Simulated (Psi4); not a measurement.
# OCS (carbonyl sulfide) at PBE0/def2-TZVP

What is the vertical singlet–triplet gap of OCS (carbonyl sulfide) at PBE0/def2-TZVP? Input form: a Python script.

The calculation is run with Psi4 1.11.

4 further runs of the same task are left out: 1 that didn't finish, 3 set aside as unsound or not needed.

**Experimental background.**

From NIST CCCBDB, for the gas: dipole moment 0.71 D.

The runs below are set against these values where they give the same quantity.

### 1 The structure to begin with

The species is OCS (3 atoms), meant as a singlet with charge 0. As SMILES, `O=C=S`. Geometry: relaxed at PBE0-D4/def2-TZVP.

Bond lengths: O1–C2 1.152 Å, C2–S3 1.558 Å. Angles: O1–C2–S3 180.0°.

### 2 Energy and forces at PBE0/def2-TZVP

Contents of cos.xyz:

```xyz
3
COS
O      0.921990     0.684410     0.582150
C      0.096740     0.071800     0.061080
S     -1.018720    -0.756210    -0.643230
```

Contents of calc.py:

```python
import psi4

psi4.set_memory(2200000000)
psi4.set_num_threads(1)
psi4.set_output_file('cos.out', False)

with open('cos.xyz') as f:
    atoms = ''.join(f.readlines()[2:])
m = psi4.geometry('0 1\n' + atoms + 'symmetry c1\nno_reorient\nno_com')

options = {'basis': 'def2-TZVP', 'puream': True, 'e_convergence': 1e-09, 'd_convergence': 1e-08, 'scf_type': 'pk', 'dft_radial_points': 99, 'dft_spherical_points': 590}
psi4.set_options(options)

energy_value = psi4.gradient("pbe0", molecule=m)
print('gradient / Eh bohr^-1')
print(energy_value.np.round(6))
```

Run with:

```console
$ python calc.py
```

cos.out:

```text
[...]
  Running in c1 symmetry.
[...]
  Nuclear repulsion =   79.654995893813862
[...]
  Multiplicity = 1
[...]
  Nalpha       = 15
  Nbeta        = 15
[...]
    Number of basis functions: 99
[...]
   @RKS iter   1:  -511.20381641987746   -2.17807e-01   6.15526e-03 DIIS/ADIIS
[...]
   @RKS iter  11:  -511.33743790621378   -1.25056e-12   2.28050e-09 DIIS
[...]
    Orbital Energies [Eh]
    ---------------------
    Doubly Occupied:
       1A    -89.057452     2A    -19.293531     3A    -10.385913
       4A     -8.037649     5A     -5.974155     6A     -5.968250
       7A     -5.968250     8A     -1.177246     9A     -0.847623
      10A     -0.572837    11A     -0.499357    12A     -0.499357
      13A     -0.488628    14A     -0.318523    15A     -0.318523
[...]
  @RKS Final Energy:  -511.33743790621378
   => Energetics <=
    Nuclear Repulsion Energy =             79.6549958938138616
    One-Electron Energy =                -862.0204914783705590
    Two-Electron Energy =                 300.8320321690742389
    DFT Exchange-Correlation Energy =     -29.8039744907312958
    Empirical Dispersion Energy =           0.0000000000000000
    VV10 Nonlocal Energy =                  0.0000000000000000
    Total Energy =                       -511.3374379062137791
[...]
 Multipole Moments:
 ------------------------------------------------------------------------------------
     Multipole            Electronic (a.u.)      Nuclear  (a.u.)        Total (a.u.)
 ------------------------------------------------------------------------------------
 L = 1.  Multiply by 2.5417464519 to convert [e a0] to [Debye]
 Dipole X            :         15.5683557          -15.7662874           -0.1979317
 Dipole Y            :         11.5566712          -11.7036030           -0.1469319
 Dipole Z            :          9.8301014           -9.9550772           -0.1249758
 Magnitude           :                                                    0.2763782
[...]
  -Total Gradient:
     Atom            X                  Y                   Z
    ------   -----------------  -----------------  -----------------
       1       -0.000044325408    -0.000031402108    -0.000027935984
       2       -0.000003853310    -0.000005472833    -0.000002522516
       3        0.000048997218     0.000037481757     0.000030975276
[...]
```

On the terminal:

```text
gradient / Eh bohr^-1
[[-4.4e-05 -3.1e-05 -2.8e-05]
 [-4.0e-06 -5.0e-06 -3.0e-06]
 [ 4.9e-05  3.7e-05  3.1e-05]]
```

It took 14 s on 1 thread of AMD EPYC 7B13 (Zen 3), shared host; peak memory 0.8 GiB.

### 3 The triplet, same level

Contents of calc.py:

```python
import psi4

psi4.set_memory('2200 MB')
psi4.set_num_threads(1)
psi4.set_output_file('psi4.out', False)

geom = psi4.geometry("""
0 3
O      0.921990     0.684410     0.582150
C      0.096740     0.071800     0.061080
S     -1.018720    -0.756210    -0.643230
symmetry c1
""")

psi4.set_options({
    'reference': 'uks',
    'puream': True,
    'e_convergence': 1e-09,
    'd_convergence': 1e-08,
    'scf_type': 'pk',
    'dft_radial_points': 99,
    'dft_spherical_points': 590,
    'maxiter': 100,
})

result, w = psi4.gradient('pbe0/def2-TZVP', return_wfn=True)
psi4.oeprop(w, 'WIBERG_LOWDIN_INDICES', 'MAYER_INDICES', 'LOWDIN_CHARGES', title='PBE0')
print('gradient / Eh bohr^-1')
print(result.np.round(6))
print(f'energy = {w.energy():.10f} Eh')
for k, v in sorted(psi4.core.scalar_variables().items()):
    print(f'{k:45s} {v:18.10f}')
```

Run with:

```console
$ python calc.py
```

psi4.out:

```text
[...]
  Running in c1 symmetry.
[...]
  Nuclear repulsion =   79.654995893813847
[...]
  Multiplicity = 3
[...]
  Nalpha       = 16
  Nbeta        = 14
[...]
    Number of basis functions: 99
[...]
   @UKS iter   1:  -510.97073770375010    1.52718e-02   6.58173e-03 ADIIS/DIIS
[...]
   @UKS iter  15:  -511.15548735675026   -1.17666e-11   5.35090e-09 DIIS
[...]
   @S^2 Observed:                2.009074824E+00
[...]
    Orbital Energies [Eh]
    ---------------------
    Alpha Occupied:
       1A    -89.107348     2A    -19.271814     3A    -10.307973
       4A     -8.082255     5A     -6.024630     6A     -6.015426
       7A     -6.009720     8A     -1.156533     9A     -0.876553
      10A     -0.569695    11A     -0.513963    12A     -0.501812
      13A     -0.479662    14A     -0.385677    15A     -0.337515
      16A     -0.134167
    Alpha Virtual:
      17A     -0.019329    18A      0.031378    19A      0.089554
      20A      0.151647    21A      0.207467    22A      0.217571
      23A      0.277584    24A      0.278751    25A      0.280290
[...]
  @UKS Final Energy:  -511.15548735675026
   => Energetics <=
    Nuclear Repulsion Energy =             79.6549958938138474
    One-Electron Energy =                -861.7252106510704834
    Two-Electron Energy =                 300.7529640632232599
    DFT Exchange-Correlation Energy =     -29.8382366627168736
    Empirical Dispersion Energy =           0.0000000000000000
    VV10 Nonlocal Energy =                  0.0000000000000000
    Total Energy =                       -511.1554873567502568
[...]
 Multipole Moments:
 ------------------------------------------------------------------------------------
     Multipole            Electronic (a.u.)      Nuclear  (a.u.)        Total (a.u.)
 ------------------------------------------------------------------------------------
 L = 1.  Multiply by 2.5417464519 to convert [e a0] to [Debye]
 Dipole X            :          0.0000115            0.0000003            0.0000117
 Dipole Y            :          0.0000004           -0.0000001            0.0000004
 Dipole Z            :         -0.6336681           -0.0192484           -0.6529165
 Magnitude           :                                                    0.6529165
[...]
  -Total Gradient:
     Atom            X                  Y                   Z
    ------   -----------------  -----------------  -----------------
       1       -0.000002484712    -0.000001121061    -0.101187903816
       2        0.000005446705     0.000001615568     0.033728750155
       3       -0.000002962599    -0.000000494399     0.067460080922
[...]
```

The script printed:

```text
gradient / Eh bohr^-1
[[-2.00000e-06 -1.00000e-06 -1.01188e-01]
 [ 5.00000e-06  2.00000e-06  3.37290e-02]
 [-3.00000e-06 -0.00000e+00  6.74600e-02]]
energy = -511.1554873568 Eh
CURRENT ENERGY                                   -511.1554873568
CURRENT REFERENCE ENERGY                         -511.1554873568
DD SOLVATION ENERGY                                 0.0000000000
DFT FUNCTIONAL TOTAL ENERGY                      -511.1554873568
DFT TOTAL ENERGY                                 -511.1554873568
DFT VV10 ENERGY                                     0.0000000000
DFT XC ENERGY                                     -29.8382366627
GRID ELECTRONS ALPHA                               15.9999999962
GRID ELECTRONS BETA                                13.9999999973
GRID ELECTRONS TOTAL                               29.9999999935
NUCLEAR REPULSION ENERGY                           79.6549958938
ONE-ELECTRON ENERGY                              -861.7252106511
PCM POLARIZATION ENERGY                             0.0000000000
PE ENERGY                                           0.0000000000
SCF ITERATION ENERGY                             -511.1554873568
SCF ITERATIONS                                     15.0000000000
SCF TOTAL ENERGY                                 -511.1554873568
TWO-ELECTRON ENERGY                               300.7529640632
XC GRID RADIAL POINTS                              99.0000000000
XC GRID SPHERICAL POINTS                          590.0000000000
XC GRID TOTAL POINTS                           165482.0000000000
```

Run time: 23 s. Hardware: 1 thread of AMD EPYC 7B13 (Zen 3), shared host; peak memory 0.8 GiB.

### 4 What came out

Level: PBE0/def2-TZVP.

| quantity | value |
| --- | --- |
| singlet: total energy | -511.33744 Eh |
| singlet: dipole moment | 0.70 D |
| singlet: HOMO energy | -8.67 eV |
| singlet: LUMO energy | -0.82 eV |
| singlet: HOMO–LUMO gap | 7.85 eV |
| singlet: largest force on an atom | 0.004 eV/Å |
| triplet: total energy | -511.15549 Eh |
| triplet: dipole moment | 1.66 D |
| triplet: HOMO energy (highest over α and β) | -3.65 eV |
| triplet: ⟨S²⟩ | 2.009 |
| triplet: largest force on an atom | 5.203 eV/Å |
| vertical energy of the triplet above the singlet | 4.951 eV |

**Reading.** At this shape the triplet lies 4.95 eV (478 kJ/mol) above the singlet. At PBE0/def2-TZVP: Experiment gives 0.71 D for the dipole moment (NIST CCCBDB), so the computed value is within 0.01 D.
